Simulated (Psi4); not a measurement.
# C3H3NO (oxazole) at revPBE/def2-SVP

What is the vertical ionisation energy of C3H3NO (oxazole) at revPBE/def2-SVP? Input form: a Python script.

The calculation is run with Psi4 1.11.

1 further run of the same task is left out (set aside as unsound or not needed).

**What was measured.**

NIST CCCBDB quotes, for the gas: dipole moment 1.5 D.

The runs below are set against these values where they give the same quantity.

### 1 The structure to begin with

C3H3NO has 8 atoms, charge 0, and is taken as a singlet. SMILES: `c1cocn1`. The shape is that of a PBE0-D4/def2-TZVP optimisation.

Bond lengths: C1–C2 1.348 Å, C2–O3 1.358 Å, O3–C4 1.344 Å, C1–N5 1.382 Å, C4–N5 1.285 Å, C1–H6 1.078 Å, C2–H7 1.076 Å, C4–H8 1.079 Å. Some angles: C1–C2–O3 107.9°, C2–C1–N5 109.0°, C2–O3–C4 104.3°, O3–C4–N5 114.7°, C1–N5–C4 104.2°, C1–C2–H7 135.2°, O3–C2–H7 117.0°, C2–C1–H6 129.0°, N5–C1–H6 122.1°, O3–C4–H8 116.9°.

### 2 A single-point energy at revPBE/def2-SVP

calc.py reads:

```python
import psi4

psi4.set_memory('1600 MB')
psi4.set_num_threads(1)
psi4.set_output_file('run.log', False)

molecule = psi4.geometry("""
0 1
C
C 1 1.348382
O 2 1.358488 1 107.85185
C 3 1.344366 2 104.34778 1 0.01471
N 4 1.285433 3 114.6709 2 -0.01483
H 1 1.077897 2 128.97314 3 179.98825
H 2 1.076073 1 135.15173 6 0.00451
H 4 1.078849 5 128.40428 1 -179.99905
units angstrom
symmetry c1
no_reorient
no_com
""")

options = {'basis': 'def2-SVP', 'puream': True, 'e_convergence': 1e-09, 'd_convergence': 1e-08, 'scf_type': 'pk', 'dft_radial_points': 99, 'dft_spherical_points': 590}
psi4.set_options(options)

E, wfn = psi4.energy("revpbe", molecule=molecule, return_wfn=True)
print(f'revpbe energy: {E:.10f} Eh')
```

The run is started by

```sh
$ python calc.py
```

run.log:

```text
[...]
  Running in c1 symmetry.
[...]
  Nuclear repulsion =  164.211451234742697
[...]
  Multiplicity = 1
[...]
  Nalpha       = 18
  Nbeta        = 18
[...]
    Number of basis functions: 85
[...]
   @RKS iter   1:  -245.55438517158640    1.82643e-01   8.26769e-03 ADIIS/DIIS
[...]
   @RKS iter  13:  -245.82726054141253   -6.53699e-13   1.00409e-09 DIIS
[...]
    Orbital Energies [Eh]
    ---------------------
    Doubly Occupied:
       1A    -18.853309     2A    -14.001580     3A     -9.984156
       4A     -9.962817     5A     -9.932880     6A     -1.048962
       7A     -0.839555     8A     -0.697496     9A     -0.572473
      10A     -0.539384    11A     -0.491850    12A     -0.430479
      13A     -0.414048    14A     -0.382362    15A     -0.349967
      16A     -0.290077    17A     -0.240820    18A     -0.227216
[...]
  @RKS Final Energy:  -245.82726054141253
   => Energetics <=
    Nuclear Repulsion Energy =            164.2114512347426967
    One-Electron Energy =                -657.8973990184110789
    Two-Electron Energy =                 280.6669249599725617
    DFT Exchange-Correlation Energy =     -32.8082377177167004
    Empirical Dispersion Energy =           0.0000000000000000
    VV10 Nonlocal Energy =                  0.0000000000000000
    Total Energy =                       -245.8272605414125280
[...]
 Multipole Moments:
 ------------------------------------------------------------------------------------
     Multipole            Electronic (a.u.)      Nuclear  (a.u.)        Total (a.u.)
 ------------------------------------------------------------------------------------
 L = 1.  Multiply by 2.5417464519 to convert [e a0] to [Debye]
 Dipole X            :          0.0001151           -0.0001703           -0.0000551
 Dipole Y            :         -0.9749949            1.2375500            0.2625551
 Dipole Z            :          0.4533649            0.0845883            0.5379533
 Magnitude           :                                                    0.5986058
[...]
```

The script printed:

```text
revpbe energy: -245.8272605414 Eh
```

It took 14 s on 1 thread of Intel Xeon 6975P-C (Granite Rapids), shared host; peak memory 0.8 GiB.

### 3 The doublet cation: energy and gradient at U-revPBE/def2-SVP

job.py reads:

```python
import psi4

psi4.set_memory(1600000000)
psi4.set_num_threads(1)
psi4.set_output_file('run.log', False)

m = psi4.geometry("""
1 2
C     -0.061900     0.929600     0.395600
C      1.003400     0.196300     0.014100
O      0.543600    -0.991000    -0.459600
C     -0.792200    -0.904500    -0.335200
N     -1.214100     0.202900     0.162800
H     -0.086300     1.920900     0.818200
H      2.069100     0.345200     0.007300
H     -1.369200    -1.756600    -0.659100
symmetry c1
""")

psi4.set_options({
    'reference': 'uks',
    'puream': True,
    'e_convergence': 1e-09,
    'd_convergence': 1e-08,
    'scf_type': 'pk',
    'dft_radial_points': 99,
    'dft_spherical_points': 590,
    'maxiter': 100,
})

E, wfn = psi4.gradient('revpbe/def2-SVP', molecule=m, return_wfn=True)
print('gradient / Eh bohr^-1')
print(E.np.round(6))
print(f'energy = {wfn.energy():.10f} Eh')
```

The run is started by

```sh
$ python job.py
```

run.log (excerpt; [...] marks lines left out):

```text
[...]
  Running in c1 symmetry.
[...]
  Nuclear repulsion =  164.211462562789649
[...]
  Multiplicity = 2
[...]
  Nalpha       = 18
  Nbeta        = 17
[...]
    Number of basis functions: 85
[...]
   @UKS iter   1:  -245.33117928411778    4.05850e-01   6.12412e-03 ADIIS/DIIS
[...]
   @UKS iter  15:  -245.47049526439926   -5.22959e-12   6.39850e-09 DIIS
[...]
   @S^2 Observed:                7.564510555E-01
[...]
  @UKS Final Energy:  -245.47049526439926
   => Energetics <=
    Nuclear Repulsion Energy =            164.2114625627896487
    One-Electron Energy =                -647.9061382036863961
    Two-Electron Energy =                 270.7162876466977650
    DFT Exchange-Correlation Energy =     -32.4921072702002576
    Empirical Dispersion Energy =           0.0000000000000000
    VV10 Nonlocal Energy =                  0.0000000000000000
    Total Energy =                       -245.4704952643992613
[...]
 Multipole Moments:
 ------------------------------------------------------------------------------------
     Multipole            Electronic (a.u.)      Nuclear  (a.u.)        Total (a.u.)
 ------------------------------------------------------------------------------------
 L = 1.  Multiply by 2.5417464519 to convert [e a0] to [Debye]
 Dipole X            :         -0.0196747            0.8217875            0.8021129
 Dipole Y            :         -0.6024409            0.8734873            0.2710464
 Dipole Z            :         -0.2546045            0.3168133            0.0622088
 Magnitude           :                                                    0.8489530
[...]
  -Total Gradient:
     Atom            X                  Y                   Z
    ------   -----------------  -----------------  -----------------
       1        0.089368144260    -0.025078402715    -0.016499206735
       2       -0.046920532720     0.059734724043     0.028431309641
       3       -0.038083906296     0.003214563887     0.003885006448
       4       -0.001070708799     0.027993087558     0.011937538580
       5        0.004822231253    -0.061169288350    -0.026297612946
       6        0.000475025651    -0.015545388021    -0.006638024670
       7       -0.018074770480    -0.002978663731    -0.000076918717
       8        0.009477516889     0.013827522401     0.005257564401
[...]
```

On the terminal:

```text
gradient / Eh bohr^-1
[[ 8.9368e-02 -2.5078e-02 -1.6499e-02]
 [-4.6921e-02  5.9735e-02  2.8431e-02]
 [-3.8084e-02  3.2150e-03  3.8850e-03]
 [-1.0710e-03  2.7993e-02  1.1938e-02]
 [ 4.8220e-03 -6.1169e-02 -2.6298e-02]
 [ 4.7500e-04 -1.5545e-02 -6.6380e-03]
 [-1.8075e-02 -2.9790e-03 -7.7000e-05]
 [ 9.4780e-03  1.3828e-02  5.2580e-03]]
energy = -245.4704952644 Eh
```

Wall time 26 s (1 thread of Intel Xeon 6975P-C (Granite Rapids), shared host); peak memory 0.81 GiB.

### 4 Outcome

At revPBE/def2-SVP:

```
                                          quantity          value
                      singlet C3H3NO: total energy  -245.82726 Eh
                     singlet C3H3NO: dipole moment         1.52 D
                       singlet C3H3NO: HOMO energy       -6.18 eV
                       singlet C3H3NO: LUMO energy       -0.90 eV
                     singlet C3H3NO: HOMO–LUMO gap        5.28 eV
                      doublet cation: total energy  -245.47050 Eh
doublet cation: HOMO energy (highest over α and β)      -13.52 eV
 doublet cation: LUMO energy (lowest over α and β)      -13.20 eV
                              doublet cation: ⟨S²⟩          0.756
          doublet cation: largest force on an atom     4.848 eV/Å
vertical ionisation energy (to the doublet cation)       9.708 eV
```

What this shows: Removing an electron at fixed nuclei costs 9.71 eV (224 kcal/mol). −ε(HOMO) before ionisation, 6.18 eV, is 3.53 eV below this ionisation energy. At revPBE/def2-SVP: Experiment gives 1.50 D for the dipole moment (NIST CCCBDB), so the computed value is 0.02 D (1.4 %) too high.
